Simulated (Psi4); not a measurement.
**HBS (hydrogen boron sulfide): wB97X-V/def2-TZVPPD**

What is the energy change on altering one bond length of HBS (hydrogen boron sulfide) at wB97X-V/def2-TZVPPD? 

The calculation is run with Psi4 1.11.

**Experimental background.**

NIST CCCBDB quotes, for the gas: dipole moment 1.3 D.

The runs below are set against these values where they give the same quantity.

### 1 The system as given

The species is HBS (3 atoms), meant as a singlet with charge 0. SMILES: `B=S`. Geometry: relaxed at PBE0-D4/def2-TZVP.

Bond lengths: B1–S2 1.598 Å, B1–H3 1.175 Å. Angles: S2–B1–H3 180.0°.

### 2 A single-point energy at wB97X-V/def2-TZVPPD

File bhs.dat:

```
memory 2200 MB

molecule molecule1 {
  0 1
  B     -0.038660    -0.014560     0.134750
  S      0.399170     0.147640    -1.393290
  H     -0.360510    -0.133080     1.258530
  symmetry c1
}

set {
  puream               true
  e_convergence        1e-09
  d_convergence        1e-08
  scf_type             pk
  dft_radial_points    99
  dft_spherical_points 590
}

e, wfn = energy("wb97x-v/def2-TZVPPD", return_wfn=True)
```

Launch:

```
$ psi4 -n 1 bhs.dat bhs.out
```

bhs.out:

```text
[...]
  Running in c1 symmetry.
[...]
  Nuclear repulsion =   31.801084826958359
[...]
  Multiplicity = 1
[...]
  Nalpha       = 11
  Nbeta        = 11
[...]
    Number of basis functions: 105
[...]
   @RKS iter   1:  -423.56857175399693   -5.98273e-01   3.38456e-03 DIIS/ADIIS
[...]
   @RKS iter  10:  -423.59997130789452   -3.35376e-12   2.76289e-09 DIIS
[...]
    Orbital Energies [Eh]
    ---------------------
    Doubly Occupied:
       1A    -88.853936     2A     -8.035700     3A     -6.909886
       4A     -5.987403     5A     -5.987248     6A     -5.987248
       7A     -0.857545     8A     -0.599654     9A     -0.485517
      10A     -0.398391    11A     -0.398391
[...]
  @RKS Final Energy:  -423.59997130789452
   => Energetics <=
    Nuclear Repulsion Energy =             31.8010848269583590
    One-Electron Energy =                -646.6377105027900143
    Two-Electron Energy =                 213.4803046078700675
    DFT Exchange-Correlation Energy =     -22.3354915244231194
    Empirical Dispersion Energy =           0.0000000000000000
    VV10 Nonlocal Energy =                  0.0918412844901774
    Total Energy =                       -423.5999713078945774
[...]
 Multipole Moments:
 ------------------------------------------------------------------------------------
     Multipole            Electronic (a.u.)      Nuclear  (a.u.)        Total (a.u.)
 ------------------------------------------------------------------------------------
 L = 1.  Multiply by 2.5417464519 to convert [e a0] to [Debye]
 Dipole X            :          0.4473198           -1.0652455           -0.6179257
 Dipole Y            :          0.0457249           -0.1098397           -0.0641148
 Dipole Z            :          0.0000000            0.0000000            0.0000000
 Magnitude           :                                                    0.6212430
[...]
```

It took 55 s on 1 thread of Intel Xeon at 2.50GHz (Skylake/Cascade Lake), shared host; peak memory 1 GiB.

### 3 The distorted shape at the same level

File calc.dat:

```
memory 2200 MB

molecule molecule1 {
  0 1
  B      0.01817539     0.00608114    -0.06391054
  S      0.84555418     0.31259472    -2.95148765
  H     -0.68126517    -0.25148475     2.37827702
  units au
  symmetry c1
  no_reorient
  no_com
}

set {
  reference rks
  puream true
  e_convergence 1e-09
  d_convergence 1e-08
  scf_type pk
  dft_radial_points 99
  dft_spherical_points 590
}

e, wfn = energy("wb97x-v/def2-TZVPPD", return_wfn=True)
```

Launch:

```
$ psi4 -i calc.dat -o calc.out -n 1
```

calc.out:

```text
[...]
  Running in c1 symmetry.
[...]
  Nuclear repulsion =   31.324854790395655
[...]
  Multiplicity = 1
[...]
  Nalpha       = 11
  Nbeta        = 11
[...]
    Number of basis functions: 105
[...]
   @RKS iter   1:  -423.55496895997771   -6.11931e-01   3.44600e-03 DIIS/ADIIS
[...]
   @RKS iter  10:  -423.58828382553992   -3.41061e-12   2.62450e-09 DIIS
[...]
    Orbital Energies [Eh]
    ---------------------
    Doubly Occupied:
       1A    -88.856072     2A     -8.037800     3A     -6.925712
       4A     -5.989616     5A     -5.989289     6A     -5.989289
       7A     -0.859873     8A     -0.571902     9A     -0.480813
      10A     -0.400127    11A     -0.400127
[...]
  @RKS Final Energy:  -423.58828382553992
   => Energetics <=
    Nuclear Repulsion Energy =             31.3248547903956549
    One-Electron Energy =                -645.6848354810251749
    Two-Electron Energy =                 212.9804264457395675
    DFT Exchange-Correlation Energy =     -22.3005174780004793
    Empirical Dispersion Energy =           0.0000000000000000
    VV10 Nonlocal Energy =                  0.0917878973505147
    Total Energy =                       -423.5882838255399179
[...]
 Multipole Moments:
 ------------------------------------------------------------------------------------
     Multipole            Electronic (a.u.)      Nuclear  (a.u.)        Total (a.u.)
 ------------------------------------------------------------------------------------
 L = 1.  Multiply by 2.5417464519 to convert [e a0] to [Debye]
 Dipole X            :        -13.1007742           12.9384787           -0.1622955
 Dipole Y            :         -4.8405287            4.7804365           -0.0600922
 Dipole Z            :         45.7315177          -45.1650781            0.5664396
 Magnitude           :                                                    0.5922878
[...]
```

It took 56 s on 1 thread of Intel Xeon at 2.50GHz (Skylake/Cascade Lake), shared host; peak memory 1 GiB.

### 4 Outcome

Level: wB97X-V/def2-TZVPPD.

```
                                                         quantity          value
                                        first shape: total energy  -423.59997 Eh
                                       first shape: dipole moment         1.58 D
                                         first shape: HOMO energy      -10.84 eV
                                         first shape: LUMO energy        0.89 eV
                                       first shape: HOMO–LUMO gap       11.73 eV
                                    distorted shape: total energy  -423.58828 Eh
                                   distorted shape: dipole moment         1.51 D
                                     distorted shape: HOMO energy      -10.89 eV
                                     distorted shape: LUMO energy        0.87 eV
                                   distorted shape: HOMO–LUMO gap       11.76 eV
energy change with the B1–H3 bond stretched from 1.175 to 1.351 Å       0.318 eV
```

In words: With the B1–H3 bond stretched from 1.175 to 1.351 Å the energy rises by 0.32 eV (30.7 kJ/mol). The first shape isn't relaxed at this level, so the change isn't measured from a minimum. Experiment gives 1.30 D for the dipole moment (NIST CCCBDB), so the computed value is 0.28 D (21 %) too high.
